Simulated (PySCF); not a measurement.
**PBE0/STO-6G run of CH3N (methanimine)**

Aim: the vertical ionisation energy of CH3N (methanimine) at PBE0/STO-6G, from 2 runs. The job is set up through a Python script.

The calculation is run with PySCF 2.14.0.

**What was measured.**

From NIST CCCBDB, for the gas: dipole moment 2 D.

The runs below try to reproduce these values; the comparison stands at the end.

## Step 1: The molecule

CH3N: 5 atoms, total charge 0, spin state singlet. SMILES: `C=N`. The coordinates come from a PBE0-D4/def2-TZVP relaxation.

Bond lengths: C1–N2 1.261 Å, C1–H3 1.096 Å, C1–H4 1.092 Å, N2–H5 1.021 Å. Angles: C1–N2–H5 111.0°, N2–C1–H3 124.9°, N2–C1–H4 118.8°, H3–C1–H4 116.3°.

## Step 2: A single-point energy at PBE0/STO-6G

start.xyz

```xyz
5
CH3N
C     -0.037200    -0.386500     0.038000
N      0.623200     0.654300    -0.225900
H     -1.090200    -0.400600     0.342700
H      0.457500    -1.356900    -0.036200
H      0.046700     1.489800    -0.118600
```

run.py

```python
from pyscf import gto, dft

system = gto.M(
    atom='start.xyz',
    verbose=3,
    max_memory=1860,
    basis='sto-6g',
    spin=0,
)

ks = dft.RKS(system)
ks.xc = 'pbe0'
ks.conv_tol = 1e-10
ks.grids.level = 5
ks.kernel()
if not ks.converged:
    ks = ks.newton().run(ks.mo_coeff, ks.mo_occ)

energy = ks.e_tot
print('Final energy', energy)
```

Launch:

```
OMP_NUM_THREADS=1 python run.py
```

Log:

```text
converged SCF energy = -94.2062975121696
Final energy -94.20629751216963
```

Wall time 1.9 s (1 thread of Arm Neoverse V2, shared host); peak memory 0.17 GiB.

## Step 3: The doublet cation at the same level

run.py

```python
from pyscf import gto, dft

mol = gto.M(
    atom='''
C     -0.037200    -0.386500     0.038000
N      0.623200     0.654300    -0.225900
H     -1.090200    -0.400600     0.342700
H      0.457500    -1.356900    -0.036200
H      0.046700     1.489800    -0.118600
''',
    verbose=3,
    charge=1,
    basis='sto-6g',
    max_memory=1860,
    spin=1,
)

calc0 = dft.UKS(mol, xc='pbe0')
calc0.grids.level = 5
calc0.conv_tol = 1e-10
calc0.kernel()
if not calc0.converged:
    calc0 = calc0.newton().run(calc0.mo_coeff, calc0.mo_occ)

e_final = calc0.e_tot
print('E(%s) = %.9f' % ('PBE0', e_final))
```

Launch:

```
OMP_NUM_THREADS=1 python run.py
```

Log:

```text
converged SCF energy = -93.8687487722606  <S^2> = 0.7681391  2S+1 = 2.0180576
E(PBE0) = -93.868748772
```

It took 3.3 s on 1 thread of Arm Neoverse V2, shared host; peak memory 0.18 GiB.

## Step 4: Outcome

At PBE0/STO-6G:

```
                                          quantity         value
                        singlet CH3N: total energy  -94.20630 Eh
                       singlet CH3N: dipole moment        1.79 D
                         singlet CH3N: HOMO energy      -5.38 eV
                         singlet CH3N: LUMO energy       2.56 eV
                       singlet CH3N: HOMO–LUMO gap       7.95 eV
                      doublet cation: total energy  -93.86875 Eh
doublet cation: HOMO energy (highest over α and β)     -18.55 eV
 doublet cation: LUMO energy (lowest over α and β)     -12.72 eV
                              doublet cation: ⟨S²⟩         0.768
vertical ionisation energy (to the doublet cation)      9.185 eV
```

The vertical ionisation energy comes to 9.19 eV (212 kcal/mol). −ε(HOMO) before ionisation, 5.38 eV, is 3.80 eV below this ionisation energy. At PBE0/STO-6G: The measured dipole moment is 2.00 D (NIST CCCBDB); the computed value is 0.21 D (10 %) too low.
